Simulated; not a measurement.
## Chalcopyrite ZnSiP2: how far can PBE be trusted?

Programs: an electronic-structure code.

For which of these properties of chalcopyrite ZnSiP2 does PBE miss the measurement, in which direction and by how much: lattice constant a, lattice parameter c, band gap?

PBE is well off the measurement for the band gap (-0.74 eV).  In between, or not called against an uncorrected reference: lattice constant a (+0.35 %), lattice parameter c (+0.86 %).

```csv
property,PBE,PBE-D3(BJ),r²SCAN,reference,PBE less reference
equilibrium lattice constant a (Å),5.418,5.353,5.377,5.399*,+0.35 %
c axis length (Å),10.540,10.416,10.468,10.450*,+0.86 %
bulk modulus (GPa),84.3,92.6,93.6,–,–
cohesive energy (eV/atom),3.49,3.84,3.63,–,–
band gap (eV),1.36,1.27,1.56,2.1*,-0.74 eV
formation enthalpy (eV/atom),-0.337,-0.320,-0.404,–,–
```

Where no measured value is used, PBE differs from r²SCAN by -9.9 % in the bulk modulus; from r²SCAN by -0.14 eV/atom in the cohesive energy; from r²SCAN by +0.067 eV/atom in the formation enthalpy.

A star marks values at room or unstated temperature without corrections; heat and zero-point motion as a rule enlarge cells and lower moduli and gaps.

Called well off clearly beyond 0.40 eV for the band gap (bounds picked here from the quality of each reference).

The references are measured values: lattice constant a room temperature, lattice parameter c room temperature, band gap unstated.

Unless a row names a cell, each level is at its own relaxed cell.

Density-functional gaps are differences of (generalised) Kohn–Sham levels.

Caveats: an element's reference phase differs from the standard state of thermochemical tables (PBE, PBE-D3(BJ), r²SCAN). The program's density-functional and Hartree–Fock values are scalar-relativistic unless marked +SOC, with PAW data made under PBE.

References as tabulated in Martinez et al. (2015), arXiv:1506.05371.
